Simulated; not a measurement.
C₂H₄F₂, closed shell: a saddle search.

Input (in.yaml):

```yaml
crystal:
  periodic: [false, false, false]
  atoms:
    - {symbol: C, position_ang: [-0.288800, -1.046300, 0.145500]}
    - {symbol: F, position_ang: [-1.607600, -0.889900, 0.366500]}
    - {symbol: F, position_ang: [-0.060700, -1.495200, -1.101900]}
    - {symbol: H, position_ang: [0.503900, -0.464000, 0.752400]}
    - {symbol: C, position_ang: [0.306400, 0.719100, 0.011900]}
    - {symbol: H, position_ang: [1.093800, 0.722400, -0.731400]}
    - {symbol: H, position_ang: [0.620500, 1.213200, 0.930800]}
    - {symbol: H, position_ang: [-0.567600, 1.240800, -0.373800]}
basis:
  gaussian: {orbitals: def2-SVP}
hamiltonian: {xc: pbe0, dispersion: d4}
saddle:
  max_steps: 4
  mode_guess:
    - [0.0377, 0.6460, -0.1294]
    - [0.1035, -0.0214, 0.1026]
    - [0.1098, -0.0704, 0.0346]
    - [0.1669, -0.5281, 0.1864]
    - [-0.2613, -0.0773, -0.1208]
    - [-0.0815, -0.1210, 0.0284]
    - [-0.0548, -0.0646, -0.0098]
    - [-0.0202, 0.2368, -0.0921]
```

Run by:

```bash
dft run in.yaml --threads 2 --pin off --events-out ev --progress --plain --max-ram 4352MiB
```

What the program printed:

```
Functional definition: PBE0
  name "PBE0"
  cite "Adamo & Barone, J. Chem. Phys. 110, 6158 (1999) doi:10.1063/1.478522"
  cite "Perdew, Burke & Ernzerhof, Phys. Rev. Lett. 77, 3865 (1996) doi:10.1103/PhysRevLett.77.3865"
  parent pbe
  parameter a = 0.25
  parameter kappa = 0.804
  parameter beta = 0.06672455060314922
  exchange = (1 - a)*pbe_x(kappa = kappa, mu = beta*pi^2/3) + a*exact_x
  correlation = pbe_c(beta = beta)
832 factors; integrals over basis functions are off by at most 5.3e-4 eV
mean field evaluation 1: about -7551.2018 eV, gradient 4.4e1 eV
mean field evaluation 2: about -7547.5371 eV, gradient 5.6e1 eV
mean field evaluation 4: about -7555.4921 eV, gradient 2.1e0 eV
mean field evaluation 8: about -7555.5317 eV, gradient 2.0e-1 eV
mean field evaluation 16: about -7555.5318 eV, gradient 1.5e-5 eV
mean field -7555.53181841 eV, -277.6606730033 hartree, gradient 1.5e-5 eV, S^2 0.000000; 0 other end points of the search recorded, 0 dependent functions left out
the calculation of the forces begins
reference -7555.53183558 eV, -277.6606736342 hartree; 17, 17 occupied and 59, 59 virtual orbitals, 832 factors
these checks for a lower state are left out or cut short: stability, starts, cluster_reference, orbital_swaps, neighbouring_geometries, increment
832 factors; integrals over basis functions are off by at most 5.3e-4 eV
mean field -7555.56878815 eV, -277.6620316162 hartree, gradient 2.7e-6 eV, S^2 0.000000; 0 other end points of the search recorded, 0 dependent functions left out
the calculation of the forces begins
reference -7555.56880532 eV, -277.6620322469 hartree; 17, 17 occupied and 59, 59 virtual orbitals, 832 factors
these checks for a lower state are left out or cut short: stability, starts, cluster_reference, orbital_swaps, neighbouring_geometries, increment
832 factors; integrals over basis functions are off by at most 5.3e-4 eV
mean field -7555.55816157 eV, -277.6616410965 hartree, gradient 2.8e-6 eV, S^2 0.000000; 0 other end points of the search recorded, 0 dependent functions left out
the calculation of the forces begins
reference -7555.55817874 eV, -277.6616417273 hartree; 17, 17 occupied and 59, 59 virtual orbitals, 832 factors
saddle step   1: F+E_penalty+E_count = -7555.60815935 eV  max|allowed force component| = 2.755e0 eV/Å  curvature = -23.3990 eV/Å²  mode residual = 5.85e0 eV/Å²  Δτ_max = 0.0000 Å  (1 rotations, 3 force calls, 66 SCF iters)  cluster: 3 rotations left out, max|force component along them| = 3.596e-7 eV/Å
saddle step   2: F+E_penalty+E_count = -7555.20678430 eV  max|allowed force component| = 1.794e0 eV/Å  curvature = -19.0704 eV/Å²  mode residual = 5.84e0 eV/Å²  Δτ_max = 0.2000 Å  (1 rotations, 3 force calls, 73 SCF iters)  cluster: 3 rotations left out, max|force component along them| = 3.122e-7 eV/Å
saddle step   3: F+E_penalty+E_count = -7555.42758358 eV  max|allowed force component| = 1.072e0 eV/Å  curvature = -20.9062 eV/Å²  mode residual = 1.98e0 eV/Å²  Δτ_max = 0.0643 Å  (1 rotations, 3 force calls, 74 SCF iters)  cluster: 3 rotations left out, max|force component along them| = 3.984e-7 eV/Å
saddle step   4: F+E_penalty+E_count = -7555.49277307 eV  max|allowed force component| = 6.113e-1 eV/Å  curvature = -19.6689 eV/Å²  mode residual = 1.17e0 eV/Å²  Δτ_max = 0.0501 Å  (1 rotations, 3 force calls, 73 SCF iters)  cluster: 3 rotations left out, max|force component along them| = 3.671e-7 eV/Å
Error: the saddle search did not converge after 4 steps: max|allowed force component| = 6.11e-1 eV/Å (threshold 5.0e-2). At the last step the curvature along the mode is -19.669 eV/Å² (extrapolated from the last rotation, not read by a force call), negative, as on the way to a saddle point. To go on, set a larger `saddle.max_steps` (a set value also replaces the default of 250 for a search that goes on from a second negative curvature), or search again from the last step's geometry and mode. Where this run's directory can be resumed (`checkpoint.write`), a resume goes on for up to `saddle.max_steps` more
F+E_penalty+E_count at the last step = -7555.49277307 eV
to start another search from the last step: its geometry and its mode (saddle.mode_guess, Cartesian):
  atoms:
    - { symbol: C, position_ang: [-0.30951952, -1.13306060, 0.17065028] }
    - { symbol: F, position_ang: [-1.60810812, -0.88641099, 0.32748422] }
    - { symbol: F, position_ang: [-0.09898645, -1.49195385, -1.08933306] }
    - { symbol: H, position_ang: [0.44591265, -0.45296898, 0.70524865] }
    - { symbol: C, position_ang: [0.35441916, 0.76592861, 0.01919243] }
    - { symbol: H, position_ang: [1.15037760, 0.76496401, -0.74002285] }
    - { symbol: H, position_ang: [0.66957451, 1.29071016, 0.94098180] }
    - { symbol: H, position_ang: [-0.60376984, 1.14289164, -0.33420147] }
  mode_guess:
    - [0.12530050, 0.64339677, -0.16317550]
    - [0.02125843, -0.00088613, 0.09122758]
    - [0.08812558, -0.05836027, 0.02355249]
    - [0.10201741, -0.52198279, 0.34916556]
    - [-0.16464104, -0.05363302, -0.15396349]
    - [-0.04214305, -0.01705149, -0.02297682]
    - [-0.06776216, -0.14676256, -0.04837876]
    - [-0.06215567, 0.15527949, -0.07545107]


[the SCF lines of later steps are left out]
```

The lines “mean field evaluation” count trial sets of orbitals through the whole run, from several starts and some on an approximate energy, so they need not fall steadily or lie above the final value.

Hardware: 2 CPU threads, shared host. Wall time about 16 s.


The run did not converge within its limit. Four steps were allowed, too few from this start.